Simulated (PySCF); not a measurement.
**UM06-2X/aug-cc-pVTZ run of OH (SMILES [OH])**

What is the vertical electron affinity of OH at UM06-2X/aug-cc-pVTZ? The job is set up through a Python script.

The results are computed with PySCF 2.14.0.

2 further runs of the same task are left out: 2 set aside as unsound or not needed. Runs told in other sessions of the task aren't counted.

**1. The structure to begin with**

OH: 2 atoms, total charge 0, spin state doublet. SMILES: `[OH]`. The shape is that of a GFN2-xTB optimisation.

Bond lengths: O1–H2 0.963 Å.

**2. The energy at UM06-2X/aug-cc-pVTZ**

job.py

```python
from pyscf import gto, dft

mol = gto.M(
    atom='O 0.411770 -0.131830 0.212430; H -0.411770 0.131830 -0.212430',
    spin=1,
    charge=0,
    verbose=4,
    basis='aug-cc-pvtz',
    max_memory=1860,
)

calc0 = dft.UKS(mol)
calc0.xc = 'm06-2x'
calc0.conv_tol = 1e-10
calc0.grids.level = 5
calc0.kernel()
if not calc0.converged:
    calc0 = calc0.newton().run(calc0.mo_coeff, calc0.mo_occ)

e_tot = calc0.e_tot
print('E = %.10f Eh' % e_tot)
```

On the command line:

```console
OMP_NUM_THREADS=1 python job.py
```

The program printed:

```text
PySCF version 2.14.0

[INPUT] num. atoms = 2
[INPUT] num. electrons = 9
[INPUT] charge = 0
[INPUT] spin (= nelec alpha-beta = 2S) = 1
[INPUT] symmetry False subgroup None
[INPUT] Mole.unit = angstrom
[INPUT] Symbol           X                Y                Z      unit          X                Y                Z       unit  Magmom
[INPUT]  1 O      0.411770000000  -0.131830000000   0.212430000000 AA    0.778132526312  -0.249122595001   0.401434520641 Bohr   0.0
[INPUT]  2 H     -0.411770000000   0.131830000000  -0.212430000000 AA   -0.778132526312   0.249122595001  -0.401434520641 Bohr   0.0

nuclear repulsion = 4.39400761915188
number of shells = 22
number of NR pGTOs = 83
number of NR cGTOs = 69
basis = aug-cc-pvtz
ecp = {}

******** <class 'pyscf.dft.uks.UKS'> ********
method = UKS
initial guess = minao
damping factor = 0
level_shift factor = 0
DIIS = <class 'pyscf.scf.diis.CDIIS'>
diis_start_cycle = 1
diis_space = 8
diis_damp = 0
SCF conv_tol = 1e-10
SCF conv_tol_grad = None
SCF max_cycles = 50
direct_scf = True
direct_scf_tol = 1e-13
number electrons alpha = 5  beta = 4
XC library pyscf.dft.libxc version 7.0.0
    S. Lehtola, C. Steigemann, M. J.T. Oliveira, and M. A.L. Marques.,  SoftwareX 7, 1–5 (2018)
XC functionals = m06-2x
    Y. Zhao and D. G. Truhlar.,  Theor. Chem. Acc. 120, 215 (2008)
    Y. Zhao and D. G. Truhlar.,  Theor. Chem. Acc. 120, 215 (2008)
radial grids:
    Treutler-Ahlrichs [JCP 102, 346 (1995); DOI:10.1063/1.469408] (M4) radial grids

becke partition: Becke, JCP 88, 2547 (1988); DOI:10.1063/1.454033
pruning grids: <function nwchem_prune>
grids dens level: 5
symmetrized grids: False
atomic radii adjust function: <function treutler_atomic_radii_adjust>
small_rho_cutoff = 0
Set gradient conv threshold to 1e-05
tot grids = 66520
init E= -75.5461781426909
[... the frontier-level lines of each cycle are left out ...]



cycle= 1 E= -75.7192168181902  delta_E= -0.173  |g|= 0.181  |ddm|= 0.57
cycle= 2 E= -75.7281375735137  delta_E= -0.00892  |g|= 0.127  |ddm|= 0.141
cycle= 3 E= -75.7334489654945  delta_E= -0.00531  |g|= 0.0276  |ddm|= 0.0626
cycle= 4 E= -75.7337184083898  delta_E= -0.000269  |g|= 0.00494  |ddm|= 0.0155
cycle= 5 E= -75.7337404840898  delta_E= -2.21e-05  |g|= 0.00131  |ddm|= 0.00626
cycle= 6 E= -75.7337427716081  delta_E= -2.29e-06  |g|= 0.000301  |ddm|= 0.0025
cycle= 7 E= -75.7337429144811  delta_E= -1.43e-07  |g|= 6.84e-05  |ddm|= 0.000609
cycle= 8 E= -75.7337429303291  delta_E= -1.58e-08  |g|= 4.18e-05  |ddm|= 0.000136
cycle= 9 E= -75.7337429404233  delta_E= -1.01e-08  |g|= 4.11e-05  |ddm|= 9.11e-05
cycle= 10 E= -75.7337429472574  delta_E= -6.83e-09  |g|= 4.11e-05  |ddm|= 6.16e-05
cycle= 11 E= -75.7337428933773  delta_E= 5.39e-08  |g|= 4.04e-05  |ddm|= 0.000489
cycle= 12 E= -75.7337418298919  delta_E= 1.06e-06  |g|= 9.32e-05  |ddm|= 0.0134
cycle= 13 E= -75.7337420193058  delta_E= -1.89e-07  |g|= 5.43e-05  |ddm|= 0.00337
cycle= 14 E= -75.7337417152783  delta_E= 3.04e-07  |g|= 0.00012  |ddm|= 0.00617
cycle= 15 E= -75.7337416909706  delta_E= 2.43e-08  |g|= 0.000109  |ddm|= 0.000809
cycle= 16 E= -75.73374161723  delta_E= 7.37e-08  |g|= 2.37e-05  |ddm|= 0.00422
cycle= 17 E= -75.7337416112114  delta_E= 6.02e-09  |g|= 4.51e-05  |ddm|= 0.00147
cycle= 18 E= -75.7337416119418  delta_E= -7.3e-10  |g|= 3.1e-06  |ddm|= 2.73e-05
cycle= 19 E= -75.7337416119669  delta_E= -2.51e-11  |g|= 3.03e-06  |ddm|= 2.25e-05
Extra cycle  E= -75.7337416119695  delta_E= -2.66e-12  |g|= 1.32e-06  |ddm|= 1.58e-06
converged SCF energy = -75.7337416119695  <S^2> = 0.75298982  2S+1 = 2.0029876
E = -75.7337416120 Eh
```

Run time: 19 s. Hardware: 1 thread of Arm Neoverse V1, shared host; peak memory 0.36 GiB.

**3. The singlet anion, same level**

mol.xyz

```xyz
2

O      0.411770    -0.131830     0.212430
H     -0.411770     0.131830    -0.212430
```

input.py

```python
from pyscf import gto, dft

mol = gto.M(
    atom='mol.xyz',
    verbose=3,
    charge=-1,
    basis='aug-cc-pvtz',
    max_memory=1860,
)

myscf = dft.RKS(mol)
myscf.xc = 'm06-2x'
myscf.grids.level = 5
myscf.conv_tol = 1e-10
myscf.kernel()
if not myscf.converged:
    myscf = myscf.newton().run(myscf.mo_coeff, myscf.mo_occ)

e_tot = myscf.e_tot
print('E = %.10f Eh' % e_tot)
```

On the command line:

```console
OMP_NUM_THREADS=1 python input.py
```

The program printed:

```text
converged SCF energy = -75.7957913912984
E = -75.7957913913 Eh
```

It took 6.6 s on 1 thread of Arm Neoverse V1, shared host; peak memory 0.34 GiB.

**4. Outcome**

At UM06-2X/aug-cc-pVTZ:

| quantity | value |
| --- | --- |
| doublet OH: total energy | -75.73374 Eh |
| doublet OH: dipole moment | 1.69 D |
| doublet OH: HOMO energy (highest over α and β) | -11.12 eV |
| doublet OH: LUMO energy (lowest over α and β) | -2.97 eV |
| doublet OH: ⟨S²⟩ | 0.753 |
| singlet anion: total energy | -75.79579 Eh |
| singlet anion: HOMO energy | -0.66 eV |
| singlet anion: LUMO energy | 3.99 eV |
| singlet anion: HOMO–LUMO gap (to an unbound level, set by the basis) | 4.65 eV |
| vertical electron affinity (to the singlet anion) | 1.688 eV |

In words: At fixed nuclei the extra electron is bound by 1.69 eV (39 kcal/mol).
